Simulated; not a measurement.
ZnTe (zinc blende, F-43m), r²SCAN (plane waves, PAW), all energies at zero smearing, with the estimated change up to a 700 eV cutoff added, with one set of potentials and settings (totals compare only within such a set). Cell of 2 atoms (1 Te, 1 Zn): -10321.631 eV.

```csv
element,reference phase,E (eV/atom)
Te,"P3_121, 3 atoms in the cell",-6994.8235
Zn,"P6_3/mmc, 2 atoms in the cell",-3325.6729
```

Formation energy per atom, worked out: (-10321.631 − 1×(-6994.8235) − 1×(-3325.6729))/2 = -0.567 eV/atom (-55 kJ per mol of atoms), at 0 K, without zero-point energy or fitted corrections.

Measured, for comparison: ΔH_f (eV/atom) -0.61 [room temperature; 298 K; as given in Yubo Zhang, Daniil A. Kitchaev, Julia Yang et al., npj Computational Materials (2018), doi:10.1038/s41524-018-0065-z] against -0.57. The calculation is for a static lattice.

The cell was relaxed with r²SCAN under the symmetry of its start; of distortions, only those at the zone centre were tested. The references are the lowest solids computed at this level, not always the standard phases. Spin–orbit coupling is left out wherever it is not named.

Potentials: the later of the program's two PAW sets.
